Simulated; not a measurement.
# CHSi (doublet): one geometry, many settings at distance C2–H3 = 0.983 Å

Aim: run CHSi (doublet) at one geometry under a spread of methods and options, and see what each costs and gives.

Computed with an electronic-structure code, Gaussian basis. Level: the settings change from run to run.

19 further runs of the same task are left out: 1 for a mislabelled method, 1 for a known fault of the program, 9 that didn't finish, 8 set aside as unsound or not needed.

## (1) What is computed

The geometry derives from a PBE0/def2-TZVP stationary point (not a proven minimum). One bond is set to the value named and the two fragments are kept rigid.

3 atoms, charge 0, spin multiplicity 2.

Atoms are counted from 1 here; the program's logs count them from 0.

Bond lengths: Si1–C2 1.682 Å, C2–H3 0.983 Å. Angles: Si1–C2–H3 180.0°.

## (2) CASCI(7,4)/6-31G

in.yaml reads:

```yaml
crystal:
  periodic: [false, false, false]
  atoms:
    - {symbol: Si, position_ang: [0.000000, 0.000000, 1.449301]}
    - {symbol: C, position_ang: [0.000000, 0.000000, -0.233150]}
    - {symbol: H, position_ang: [0.000000, 0.000000, -1.216150]}
basis:
  gaussian: {orbitals: 6-31G}
magnetization: {spin_polarized: false, initial_magnetization: 1}
correlation: {active_space: {window: {electrons: 7, orbitals: 4}, fixed_orbitals: true}}
scf: {lower_state_search: off}
```

Started as:

```sh
> dft run in.yaml --threads 1 --pin off --events-out ev --progress --plain --max-ram 2393MiB
```

What it wrote:

```text
Functional definition: HF
  name "HF"
  cite "Fock, Z. Phys. 61, 126 (1930) doi:10.1007/BF01340294"
  parent pbe
  exchange = exact_x
  correlation = 0
these checks for a lower state are left out or cut short: stability, starts, cluster_reference, orbital_swaps, neighbouring_geometries, increment
299 factors; integrals over basis functions are off by at most 2.4e-4 eV
mean field evaluation 1: about -8902.3218 eV, gradient 1.5e1 eV
mean field evaluation 2: about -8902.3241 eV, gradient 1.5e1 eV
mean field evaluation 4: about -8903.1456 eV, gradient 2.4e0 eV
mean field evaluation 8: about -8903.1892 eV, gradient 9.9e-2 eV
mean field -8903.18959876 eV, -327.1861829559 hartree, gradient 2.2e-6 eV, S^2 0.750000; 0 other end points of the search recorded, 0 dependent functions left out
reference -8903.18959876 eV, -327.1861829559 hartree; 11, 10 occupied and 13, 14 virtual orbitals, 299 factors
state -8903.18959876 eV, -327.1861829559 hartree
Total energy: -8903.18959876 eV, -327.1861829559 hartree
Checks for a lower state left out: stability, starts, cluster_reference, orbital_swaps, neighbouring_geometries, increment
```

Wall time 0.12 s (1 thread of Arm Neoverse V1, shared host).

From the report: 1 determinant; active occupations 2.00, 2.00, 2.00, 1.00. With so small a space the active step adds no correlation: the energy is the mean field's.

## (3) HF/6-31G

in.yaml reads:

```yaml
crystal:
  periodic: [false, false, false]
  atoms:
    - {symbol: Si, position_ang: [0.000000, 0.000000, 1.449301]}
    - {symbol: C, position_ang: [0.000000, 0.000000, -0.233150]}
    - {symbol: H, position_ang: [0.000000, 0.000000, -1.216150]}
basis:
  gaussian: {orbitals: 6-31G}
magnetization: {spin_polarized: true, initial_magnetization: 1}
hamiltonian: {xc: hf}
output: {forces: true, orbitals: {seedname: orbitals}}
```

Same command.

What it wrote, cut to the lines that bear on the results:

```text
Functional definition: HF
  name "HF"
  cite "Fock, Z. Phys. 61, 126 (1930) doi:10.1007/BF01340294"
  parent pbe
[...]
299 factors; integrals over basis functions are off by at most 2.4e-4 eV
[...]
mean field -8903.44288949 eV, -327.1954912185 hartree, gradient 4.2e-5 eV, S^2 1.146164; 3 other end points of the search recorded, 0 dependent functions left out
[...]
reference -8903.44288949 eV, -327.1954912185 hartree; 11, 10 occupied and 13, 14 virtual orbitals, 299 factors
Total energy: -8903.44288949 eV, -327.1954912185 hartree
Atom 0 at     0.000000     0.000000     1.449301 Å, force    -0.000000     0.000000     2.628565 eV/Å
Atom 1 at     0.000000     0.000000    -0.233150 Å, force    -0.000000     0.000000     1.827915 eV/Å
Atom 2 at     0.000000     0.000000    -1.216150 Å, force    -0.000000    -0.000000    -4.456479 eV/Å
Dipole moment:     0.000000     0.000000    -0.199979 e Å
```

Run time: 0.33 s. Hardware: 1 thread of Arm Neoverse V1, shared host.

From the report: ⟨S²⟩ of the determinant 1.146 (pure doublet: 0.75).

## (4) CASCI(1,3)/6-31G

in.yaml reads:

```yaml
crystal:
  periodic: [false, false, false]
  atoms:
    - {symbol: Si, position_ang: [0.000000, 0.000000, 1.449301]}
    - {symbol: C, position_ang: [0.000000, 0.000000, -0.233150]}
    - {symbol: H, position_ang: [0.000000, 0.000000, -1.216150]}
basis:
  gaussian: {orbitals: 6-31G}
magnetization: {spin_polarized: false, initial_magnetization: 1}
hamiltonian: {pseudopotentials: {relativity: none}}
correlation: {active_space: {window: {electrons: 1, orbitals: 3}, fixed_orbitals: true, states: [{multiplicity: 2, weights: [0.5, 1, 1]}]}}
output: {forces: true}
```

Launched as before.

What it wrote, cut to the lines that bear on the results:

```text
Functional definition: HF
  name "HF"
  cite "Fock, Z. Phys. 61, 126 (1930) doi:10.1007/BF01340294"
  parent pbe
[...]
494 factors; integrals over basis functions are off by at most 5.3e-8 eV
[...]
mean field -8903.18965001 eV, -327.1861848392 hartree, gradient 2.2e-6 eV, S^2 0.750000; 6 other end points of the search recorded, 0 dependent functions left out
reference -8903.18965001 eV, -327.1861848392 hartree; 11, 10 occupied and 13, 14 virtual orbitals, 494 factors
state -8903.18965001 eV, -327.1861848392 hartree
state -8898.02506801 eV, -326.9963899515 hartree
state -8896.96034614 eV, -326.9572621445 hartree
[...]
Total energy: -8898.63209567 eV, -327.0186978062 hartree
Atom 0 at     0.000000     0.000000     1.449301 Å, force     0.000000    -0.000000     5.886911 eV/Å
Atom 1 at     0.000000     0.000000    -0.233150 Å, force    -0.000000    -0.000000    -1.387255 eV/Å
Atom 2 at     0.000000     0.000000    -1.216150 Å, force     0.000000     0.000000    -4.499656 eV/Å
Dipole moment:    -0.000000     0.000000    -0.528703 e Å
```

Wall time 0.54 s (1 thread of Arm Neoverse V1, shared host).

From the report: 2 determinants; active occupations (of the averaged states) 0.40, 0.40, 0.20.

## (5) CASSCF(9,7)/6-31G

in.yaml reads:

```yaml
crystal:
  periodic: [false, false, false]
  atoms:
    - {symbol: Si, position_ang: [0.000000, 0.000000, 1.449301]}
    - {symbol: C, position_ang: [0.000000, 0.000000, -0.233150]}
    - {symbol: H, position_ang: [0.000000, 0.000000, -1.216150]}
basis:
  gaussian: {orbitals: 6-31G}
magnetization: {spin_polarized: false, initial_magnetization: 1}
correlation: {active_space: {window: {electrons: 9, orbitals: 7}, states: [{multiplicity: 2, weights: [1, 0.5, 1, 1]}]}}
```

The command is unchanged.

What it wrote:

```text
Functional definition: HF
  name "HF"
  cite "Fock, Z. Phys. 61, 126 (1930) doi:10.1007/BF01340294"
  parent pbe
  exchange = exact_x
  correlation = 0
494 factors; integrals over basis functions are off by at most 5.3e-8 eV
mean field evaluation 1: about -8902.3217 eV, gradient 1.5e1 eV
mean field evaluation 2: about -8902.3242 eV, gradient 1.5e1 eV
mean field evaluation 4: about -8903.1456 eV, gradient 2.4e0 eV
mean field evaluation 8: about -8903.1893 eV, gradient 9.9e-2 eV
mean field evaluation 16: about -8900.9728 eV, gradient 1.4e-3 eV
mean field evaluation 32: about -8901.0665 eV, gradient 1.3e0 eV
mean field -8903.18965001 eV, -327.1861848392 hartree, gradient 2.2e-6 eV, S^2 0.750000; 6 other end points of the search recorded, 0 dependent functions left out
reference -8903.18965001 eV, -327.1861848392 hartree; 11, 10 occupied and 13, 14 virtual orbitals, 494 factors
state -8904.62710125 eV, -327.2390101980 hartree
state -8904.61113671 eV, -327.2384235120 hartree
state -8903.61947590 eV, -327.2019806494 hartree
state -8900.78418928 eV, -327.0977857878 hartree
Total energy: -8903.23895280 eV, -327.1879966832 hartree
```

Wall time 1.2 s (1 thread of Arm Neoverse V1, shared host).

From the report: 735 determinants; active occupations (of the averaged states) 2.00, 1.99, 1.70, 1.41, 1.41, 0.30, 0.19.

## (6) CASSCF(7,4)/6-31G*

in.yaml reads:

```yaml
crystal:
  periodic: [false, false, false]
  atoms:
    - {symbol: Si, position_ang: [0.000000, 0.000000, 1.449301]}
    - {symbol: C, position_ang: [0.000000, 0.000000, -0.233150]}
    - {symbol: H, position_ang: [0.000000, 0.000000, -1.216150]}
basis:
  gaussian: {orbitals: "6-31G*"}
magnetization: {spin_polarized: false, initial_magnetization: 1}
correlation: {active_space: {window: {electrons: 7, orbitals: 4}, states: [{multiplicity: 2, weights: [1, 1]}]}}
output: {forces: true}
```

The command is unchanged.

What it wrote, cut to the lines that bear on the results:

```text
Functional definition: HF
  name "HF"
  cite "Fock, Z. Phys. 61, 126 (1930) doi:10.1007/BF01340294"
  parent pbe
[...]
593 factors; integrals over basis functions are off by at most 1.2e-7 eV
[...]
mean field -8904.19361386 eV, -327.2230798300 hartree, gradient 9.2e-7 eV, S^2 0.750000; 9 other end points of the search recorded, 0 dependent functions left out
reference -8904.19361386 eV, -327.2230798300 hartree; 11, 10 occupied and 25, 26 virtual orbitals, 593 factors
state -8904.16274384 eV, -327.2219453778 hartree
state -8904.16274384 eV, -327.2219453777 hartree
[...]
Total energy: -8904.16274384 eV, -327.2219453777 hartree
Atom 0 at     0.000000     0.000000     1.449301 Å, force     0.000000    -0.000000    -1.018614 eV/Å
Atom 1 at     0.000000     0.000000    -0.233150 Å, force    -0.000000     0.000000     5.505212 eV/Å
Atom 2 at     0.000000     0.000000    -1.216150 Å, force     0.000000     0.000000    -4.486598 eV/Å
Dipole moment:     0.000000     0.000000    -0.059643 e Å
```

Wall time 1 s (1 thread of Arm Neoverse V1, shared host).

From the report: 4 determinants; active occupations (of the averaged states) 2.00, 2.00, 1.50, 1.50.

## (7) MP2 on ROHF/cc-pVDZ

in.yaml reads:

```yaml
crystal:
  periodic: [false, false, false]
  atoms:
    - {symbol: Si, position_ang: [0.000000, 0.000000, 1.449301]}
    - {symbol: C, position_ang: [0.000000, 0.000000, -0.233150]}
    - {symbol: H, position_ang: [0.000000, 0.000000, -1.216150]}
basis:
  gaussian: {orbitals: cc-pVDZ}
magnetization: {spin_polarized: false, initial_magnetization: 1}
correlation: {method: mp2, electrons: valence}
output: {forces: true}
```

The command is unchanged.

What it wrote, cut to the lines that bear on the results:

```text
Functional definition: HF
  name "HF"
  cite "Fock, Z. Phys. 61, 126 (1930) doi:10.1007/BF01340294"
  parent pbe
[...]
362 factors; integrals over basis functions are off by at most 9.4e-4 eV
[...]
mean field -8904.72518870 eV, -327.2426148451 hartree, gradient 2.3e-6 eV, S^2 0.750000; 4 other end points of the search recorded, 0 dependent functions left out
[...]
6 core orbitals not correlated: weight in the atoms' cores, before any rotation towards them, 1.000 or more for the frozen orbitals, at most 0.000 for the correlated occupied ones
reference -8904.72518870 eV, -327.2426148451 hartree; 5, 4 occupied and 26, 27 virtual orbitals, 362 factors
second order -5.03382044 eV of doubles, -0.04458064 eV of singles
[...]
Total energy: -8909.80358978 eV, -327.4292426425 hartree
Atom 0 at     0.000000     0.000000     1.449301 Å, force     0.000000     0.000000     1.050014 eV/Å
Atom 1 at     0.000000     0.000000    -0.233150 Å, force    -0.000000    -0.000000     4.470459 eV/Å
Atom 2 at     0.000000     0.000000    -1.216150 Å, force    -0.000000    -0.000000    -5.520473 eV/Å
Dipole moment:     0.000000     0.000000    -0.101082 e Å
```

It took 0.93 s on 1 thread of Arm Neoverse V1, shared host.

## (8) CCSD on UHF/def2-mTZVP

in.yaml reads:

```yaml
crystal:
  periodic: [false, false, false]
  atoms:
    - {symbol: Si, position_ang: [0.000000, 0.000000, 1.449301]}
    - {symbol: C, position_ang: [0.000000, 0.000000, -0.233150]}
    - {symbol: H, position_ang: [0.000000, 0.000000, -1.216150]}
basis:
  gaussian: {orbitals: def2-mTZVP}
magnetization: {spin_polarized: true, initial_magnetization: 1}
correlation: {method: ccsd, electrons: valence}
scf: {lower_state_search: full}
```

Launched as before.

What it wrote, cut to the lines that bear on the results:

```text
Functional definition: HF
  name "HF"
  cite "Fock, Z. Phys. 61, 126 (1930) doi:10.1007/BF01340294"
  parent pbe
[...]
393 factors; integrals over basis functions are off by at most 1.3e-3 eV
[...]
mean field -8905.19082073 eV, -327.2597265066 hartree, gradient 4.3e-6 eV, S^2 1.089195; 16 other end points of the search recorded, 0 dependent functions left out
determinant -8905.19082073 eV, -327.2597265066 hartree, with singles and doubles -8910.63117017 eV, -327.4596556609 hartree
determinant -8902.79260737 eV, -327.1715937912 hartree, with singles and doubles -8908.84758871 eV, -327.3941102511 hartree
determinant -8902.64307698 eV, -327.1660986507 hartree, with singles and doubles -8907.25884216 eV, -327.3357248925 hartree
6 core orbitals not correlated: weight in the atoms' cores, before any rotation towards them, 1.000 or more for the frozen orbitals, at most 0.000 for the correlated occupied ones
reference -8905.19082073 eV, -327.2597265066 hartree; 5, 4 occupied and 33, 34 virtual orbitals, 393 factors
second order -4.37321236 eV of doubles, -0.00000000 eV of singles
cycle   1  -5.44163710 eV  change   -1.3e-3 eV  update   2.4e-3
[...]
cycle   9  -5.44536953 eV  change   -2.5e-6 eV  update   4.5e-6
Total energy: -8910.63619026 eV, -327.4598401457 hartree
```

Wall time 4.4 s (1 thread of Arm Neoverse V1, shared host).

From the report: ⟨S²⟩ of the determinant 1.089 (pure doublet: 0.75); correlation -5.4454 eV; T1 0.073; largest double amplitude 0.13.

## (9) BCCD(T)/6-31G

in.yaml reads:

```yaml
crystal:
  periodic: [false, false, false]
  atoms:
    - {symbol: Si, position_ang: [0.000000, 0.000000, 1.449301]}
    - {symbol: C, position_ang: [0.000000, 0.000000, -0.233150]}
    - {symbol: H, position_ang: [0.000000, 0.000000, -1.216150]}
basis:
  gaussian: {orbitals: 6-31G, point_charges: [{charge: 0.50, position_ang: [4.140, -0.703, 0.214]}]}
magnetization: {spin_polarized: false, initial_magnetization: 1}
hamiltonian: {xc: {name: r2SCAN}}
correlation: {method: bccd_t, electrons: valence}
output: {forces: true}
```

The command is unchanged.

What it wrote, cut to the lines that bear on the results:

```text
Functional definition: r2SCAN
  name "r2SCAN"
  cite "Furness, Kaplan, Ning, Perdew & Sun, J. Phys. Chem. Lett. 11, 8208 (2020) doi:10.1021/acs.jpclett.0c02405"
  cite "Furness, Kaplan, Ning, Perdew & Sun, J. Phys. Chem. Lett. 11, 9248 (2020) doi:10.1021/acs.jpclett.0c03077"
  parent r2scan
[...]
299 factors; integrals over basis functions are off by at most 2.4e-4 eV
[...]
mean field -8923.83486099 eV, -327.9448823487 hartree, gradient 2.7e-6 eV, S^2 0.750000; 3 other end points of the search recorded, 0 dependent functions left out
[...]
6 core orbitals not correlated: weight in the atoms' cores, before any rotation towards them, 1.000 or more for the frozen orbitals, at most 0.000 for the correlated occupied ones
reference -8903.04219523 eV, -327.1807659758 hartree; 5, 4 occupied and 13, 14 virtual orbitals, 299 factors
second order -3.44271094 eV of doubles, -0.14798437 eV of singles
cycle   1  -3.68969843 eV  change   -1.0e-1 eV  update   7.5e-2
[...]
cycle  21  -3.92506935 eV  change    3.9e-9 eV  update   4.3e-8
perturbative correction -0.14666727 eV, -0.0053899226 hartree
[...]
Total energy: -8907.11393184 eV, -327.3303995364 hartree
Atom 0 at     0.000000     0.000000     1.449301 Å, force    -0.039759     0.006751     2.621735 eV/Å
Atom 1 at     0.000000     0.000000    -0.233150 Å, force     0.219583    -0.037286     2.625907 eV/Å
Atom 2 at     0.000000     0.000000    -1.216150 Å, force    -0.134597     0.022855    -5.258558 eV/Å
Dipole moment:    -0.097501     0.016556    -0.153699 e Å
```

It took 7 s on 1 thread of Arm Neoverse V1, shared host.

From the report: correlation -4.0717 eV; largest double amplitude 0.15.

## (10) All runs side by side

Where basis and cores are those of an earlier FCI/6-31G run (-8907.1422 eV), and the state is the same kind, the miss against it is given.

| level | correlated | functions | energy (eV) | from FCI (meV) | time |
| --- | --- | --- | --- | --- | --- |
| CASCI(7,4)/6-31G |  | 24 | -8903.1896 | 3952.6 | 0.12 s |
| HF/6-31G |  | 24 | -8903.4429 | 3699.3 | 0.33 s |
| CASCI(1,3)/6-31G (mean of several states) |  | 24 | -8898.6321 |  | 0.54 s |
| CASSCF(9,7)/6-31G (mean of several states) |  | 24 | -8903.2390 |  | 1.2 s |
| CASSCF(7,4)/6-31G* (mean of several states) |  | 36 | -8904.1627 |  | 1 s |
| MP2 on ROHF/cc-pVDZ | valence | 37 | -8909.8036 |  | 0.93 s |
| CCSD on UHF/def2-mTZVP | valence | 44 | -8910.6362 |  | 4.4 s |
| BCCD(T)/6-31G (beside a point charge, on r2SCAN orbitals) | valence | 24 | -8907.1139 |  | 7 s |

## (11) Summary of results

| quantity | value |
| --- | --- |
| runs | 8 |
| quickest | CASCI(7,4)/6-31G, 0.12 s |
| slowest | BCCD(T)/6-31G (beside a point charge, on r2SCAN orbitals), 7 s |

In words: Total energies in different bases, with other cores or another treatment of relativity can't be set against each other. BCCD(T)/6-31G (beside a point charge, on r2SCAN orbitals) took 59 times as long as CASCI(7,4)/6-31G; the jobs differ in more than the method. Hartree-Fock, CASSCF and CASCI lack dynamic correlation by design.
